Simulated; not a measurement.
# Computed properties of Ta

Ta:
```
Ta
1.0
   -1.65249     1.65249     1.65249
    1.65249    -1.65249     1.65249
    1.65249     1.65249    -1.65249
Ta
1
Direct
  0.00000   0.00000   0.00000
```

Space group Im-3m (No. 229), bcc (W type); conventional cell a = 3.305 Å, b = 3.305 Å, c = 3.305 Å, α = 90.00°, β = 90.00°, γ = 90.00°.

Method: plane-wave PAW r²SCAN. The cell and atoms are relaxed at this level. Other levels are named where they apply.

### Cell and energy

- Volume per atom: 18.05 Å³
- Density: 16.65 g/cm³

### Electronic structure

- Electronic character = metallic (no gap)
- Density of states at the Fermi level = 1.2 states/eV per atom (mean over ±0.08 eV)
- Gap with spin–orbit coupling = none (metallic)

### Mechanics

Bulk modulus (Birch–Murnaghan fit): 2020 kbar
Pressure derivative B′: 3.8
Elastic constants (relaxed ions, GPa): C11 = 275, C12 = 166, C44 = 74.5
Mechanical stability: stable (all eigenvalues of C positive)
Hill bulk and shear moduli: 202 and 65.7 GPa
Young's modulus: 178 GPa
Poisson's ratio: 0.35
Debye temperature from the elastic constants: 254 K

Measured values beside these (the calculation is for a static lattice, so differences also hold thermal and zero-point effects unless the basis says static lattice):

```tsv
quantity	measured	r²SCAN	basis and source
a (Å)	3.299	3.305	static lattice; 0 K; static lattice: zero-point anharmonic expansion removed; as given in Daniel Mejia-Rodriguez, S. B. Trickey, Physical review. B. (2018), arXiv:1807.09216
B₀ (GPa)	198	202	static lattice; 0 K; corrected for temperature and zero-point phonon effects; as given in H. Levämäki, M. P. J. Punkkinen, K. Kokko et al., Physical Review B (2014), arXiv:1402.3671
C11 (GPa)	266	275	0 K or low temperature; 0 K; extrapolated to 0 K; zero-point effects included; as given in Rui Wang, Xiaoxiao Ma, Linfeng Zhang et al., Physical Review Materials (2022), arXiv:2209.12322
C12 (GPa)	158	166	0 K or low temperature; 0 K; extrapolated to 0 K; zero-point effects included; as given in Rui Wang, Xiaoxiao Ma, Linfeng Zhang et al., Physical Review Materials (2022), arXiv:2209.12322
C44 (GPa)	87.4	74.5	0 K or low temperature; 0 K; extrapolated to 0 K; zero-point effects included; as given in Rui Wang, Xiaoxiao Ma, Linfeng Zhang et al., Physical Review Materials (2022), arXiv:2209.12322
```

Symmetry was held in the r²SCAN relaxation. No spin polarisation was allowed. As this level gives no gap, shear constants depend on the k-mesh and smearing (Fermi–Dirac, 0.1 eV here). Spin–orbit coupling is left out wherever it is not named.

Potentials: the later of the program's two PAW sets.
